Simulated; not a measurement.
# Antifluorite Mg2Si: properties by level of theory

Reference values: bulk modulus 55 GPa (measured, temperature not stated, no zero-point or thermal correction, our sources range from 47.0 to 55.0; as tabulated in Råsander and Moram (2015), arXiv:1505.02379); band gap 0.77 eV (measured, temperature not stated, no zero-point or thermal correction, indirect, Γ–X; as tabulated in Ryu et al. (2019), arXiv:1905.06140); formation enthalpy -0.269 eV/atom (measured, 298 K, copied from a table, unchecked, not corrected to a static lattice; as tabulated in Wang et al. (2021), doi:10.1038/s41598-021-94550-5).

```
level (code)           lattice constant a (Å)  bulk modulus (GPa)  cohesive energy (eV/atom)  band gap (eV)  enthalpy of formation (eV/atom)
---------------------  ----------------------  ------------------  -------------------------  -------------  -------------------------------
LDA                                …                   …                          …              …                                …
PBE                            6.365                   …                          …              …                           -0.159
Hartree–Fock                   6.441                   …                          …           4.87                           -0.364
```

Question: Complete the blanks.

Answer: 
- LDA, lattice constant a (Å): 6.260
- LDA, bulk modulus (GPa): 59.0
- LDA, cohesive energy (eV/atom): 3.11
- LDA, band gap (eV): 0.16
- LDA, enthalpy of formation (eV/atom): -0.173
- PBE, bulk modulus (GPa): 54.0
- PBE, cohesive energy (eV/atom): 2.68
- PBE, band gap (eV): 0.21
- Hartree–Fock, bulk modulus (GPa): 56.8
- Hartree–Fock, cohesive energy (eV/atom): 1.65

Differences from the reference values (errors of the level alone only where the reference is corrected to a static lattice):

| level | band gap (eV) | formation enthalpy (eV/atom) |
|---|---|---|
| LDA | -0.61 | +0.096 |
| PBE | -0.56 | +0.110 |
| Hartree–Fock | +4.10 | -0.095 |

Nearest: band gap, PBE or LDA; formation enthalpy, not ranked (one source).

Computed values are for a static lattice.  Band gaps are at the measured cell; the other properties are at each level's own equilibrium volume. Cutoffs and k meshes differ between the levels. The program's density-functional and Hartree–Fock values are scalar-relativistic unless marked +SOC, with PAW data made under PBE.

The program's density-functional and Hartree–Fock values are scalar-relativistic unless marked +SOC, with PAW data made under PBE.

Differences are worked out from the printed values.

Free atoms are spin-polarised, in the lowest state found; at levels without +SOC their spin–orbit coupling is left out.

The computed numbers hold no vibrational or temperature effects.
